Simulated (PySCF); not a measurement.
# 3-methyl-1-butene: geometry, NMR shifts, spin-spin couplings, electronic excitations and core binding energies

Wanted: the NMR shifts, spin-spin couplings, electronic excitations and core binding energies of 3-methyl-1-butene (`C=CC(C)C`), by calculation.

Computed with PySCF 2.14.0, with density-fitted response routines of our own, on a single molecule in the gas phase. Atoms count from 0, in the outputs and in this text.

**1. The starting structure**

15 atoms, charge 0, multiplicity 1; geometry from: MMFF94s.

Bonds of the start (Å): C0–C1 1.34, C1–C2 1.51, C2–C3 1.53, C2–C4 1.53, C0–H5 1.09, C0–H6 1.09, C1–H7 1.09, C2–H8 1.10, C3–H9 1.10, C3–H10 1.10, C3–H11 1.10, C4–H12 1.10, C4–H13 1.10, C4–H14 1.10.

**2. Relaxing the molecule at PBE0-D3(BJ)/def2-SVP**

Job settings and geometry (Å):

```
{"job": {"xc": "PBE0", "basis": "def2-SVP", "d3": "d3bj", "grid": 1, "kind": "geom"}, "charge": 0, "multiplicity": 1}
C      2.258074    -0.119819    -0.233869
C      1.065906    -0.242504     0.363877
C     -0.244801     0.133175    -0.281193
C     -0.931759     1.237433     0.521582
C     -1.150063    -1.093173    -0.392160
H      2.354036     0.267054    -1.243559
H      3.169488    -0.407205     0.281396
H      1.026364    -0.636479     1.378204
H     -0.064284     0.513658    -1.294786
H     -0.296682     2.127974     0.586796
H     -1.872727     1.533543     0.045381
H     -1.160040     0.911259     1.542697
H     -1.386849    -1.510161     0.593351
H     -0.672205    -1.881095    -0.985009
H     -2.094459    -0.833659    -0.882707
```

Launch:

```bash
> OMP_NUM_THREADS=1 python probes_run.py task.json out
```

One launch serves the whole session: the jobs run in the order shown.

**Question.** This job is followed by: GIAO PBE0/pcSseg-1 NMR shielding, non-relativistic, gas phase; B3LYP/pcJ-1 indirect spin-spin coupling, non-relativistic, gas phase; TDDFT CAM-B3LYP/def2-SVPD, vertical, gas phase, core orbitals frozen in the response; GIAO mPW1PW91/pcSseg-2 NMR shielding, non-relativistic, gas phase; delta-SCF UKS SCAN, pcX-2 on the ionised atom, pcseg-1 elsewhere, spin-free X2C. Predict these results of the whole session: point group; rotational constants (main isotopes); 13C shifts against TMS (PBE0/pcSseg-1, means over atoms taken as alike); 1H shifts against TMS (PBE0/pcSseg-1, means over atoms taken as alike); largest coupling of the table (B3LYP/pcJ-1); lowest singlet (CAM-B3LYP/def2-SVPD); brightest single state of those computed; lowest triplet; vertical ionisation energy (ΔSCF); C1s binding energies, SCAN/pcX-2; range of the shift of C1.

As calculated:

| quantity | value |
| --- | --- |
| point group | Cs |
| rotational constants (main isotopes) | 7.54, 3.55, 2.75 GHz |
| 13C shifts against TMS (PBE0/pcSseg-1, means over atoms taken as alike) | 155.9, 119.7, 38.2, 24.8 ppm |
| 1H shifts against TMS (PBE0/pcSseg-1, means over atoms taken as alike) | 5.80, 5.31, 5.13, 2.00, 0.99 ppm |
| measured, and computed on the same scale | C2 δ 32.3, 38.2; C3 δ 22.1, 24.8 ppm |
| largest coupling of the table (B3LYP/pcJ-1) | 1J(C,H) C0–H6, 168.1 Hz |
| lowest singlet (CAM-B3LYP/def2-SVPD) | 7.34 eV (169 nm), f = 0.061 |
| brightest single state of those computed | state 2, 7.46 eV, f = 0.471 |
| lowest triplet | 4.40 eV |
| vertical ionisation energy (ΔSCF) | 9.64 eV |
| C1s binding energies, SCAN/pcX-2 | C2 290.69, C3 290.45, C1 290.34, C0 290.02 eV |
| range of the shift of C1 | 155.9 to 160.9 ppm |

What this shows: The optimisation took 4 steps and gained 0.020 eV; among the close pairs (by a distance rule), C1–H7 changed most, from 1.089 to 1.099 Å. No frequency check was run at this level, so the end point may be a saddle. H7 (hydrogen on an alkene CH) lies farthest downfield among hydrogen, at 5.80 ppm; olefinic region. At PBE0/pcSseg-1: Shielding is most anisotropic at C1 (span 239 ppm, paramagnetic term -229 ppm). Vibration, temperature and solvent are missing from the calculation, and it holds one conformer, so part of the miss against the measured shifts is not the functional's. Of the pairs tabulated at B3LYP/pcJ-1, C0–H6 couples most strongly (168.1 Hz; Fermi contact 167.0 Hz). Couplings across rotatable bonds belong to this one conformer; where others are populated, the observed values are averages. At CAM-B3LYP/def2-SVPD, the highest states lie near or above the ionisation energy, where they hang on the basis. The dipole moment, 0.35 D, compares with 0.32 D measured (one conformer here). The C1s levels kept as sound span 0.66 eV, from C0 (terminal =CH2 carbon) up to C2 (allylic sp3 CH).

**Sources of the measured values.**

Pretsch, Buehlmann, Badertscher, Structure Determination of Organic Compounds, 4th ed. (2009) reports, for a solution: 13C shift of C2 against TMS 32.3 ppm; 13C shift of C3, C4 against TMS 22.1 ppm.

Muller, Mokrushina, Arlt, J. Chem. Eng. Data 57 (2012) 1231, supporting information reports: dipole moment (phase not stated) 0.321 D.

Time and hardware: 6 timed runs behind this (inputs of 15 atoms) took 10 to 42 s of wall time each (median 30 s), on one thread (processor not recorded). For example: PBE0/pcSseg-1 NMR shielding, 10 s; PBE0-D3(BJ)/def2-SVP geometry optimisation, 22 s; B3LYP/pcJ-1 indirect spin-spin coupling, 30 s; mPW1PW91/pcSseg-2 NMR shielding, 41 s; TDDFT CAM-B3LYP/def2-SVPD, 42 s. The times give a sense of scale, and aren't a controlled comparison.
